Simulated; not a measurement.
A calculation on rock-salt NaI returned lattice constant a 6.533 Å, bulk modulus 15.0 GPa.

For reference: lattice constant a 6.409 Å (measured, low temperature, zero-point motion not removed; as tabulated in Doll and Stoll (1998), arXiv:cond-mat/9801031); bulk modulus 17.9 GPa (measured, 4 K, zero-point motion not removed; as tabulated in Doll and Stoll (1998), arXiv:cond-mat/9801031).

Question: Which level of theory produced these numbers?
(A) r²SCAN
(B) PBE0
(C) PBEsol
(D) PBE+SOC

Answer: D, PBE+SOC

The others give: r²SCAN 6.461 Å, 17.2 GPa; PBE0 6.482 Å, 16.0 GPa; PBEsol 6.403 Å, 17.0 GPa.

Unless a cell is named, each level is at its own relaxed cell (PBE+SOC 34.85, PBE0 34.05, PBEsol 32.82, r²SCAN 33.71 Å³/atom).

The program's density-functional and Hartree–Fock values are scalar-relativistic unless marked +SOC, with PAW data made under PBE.
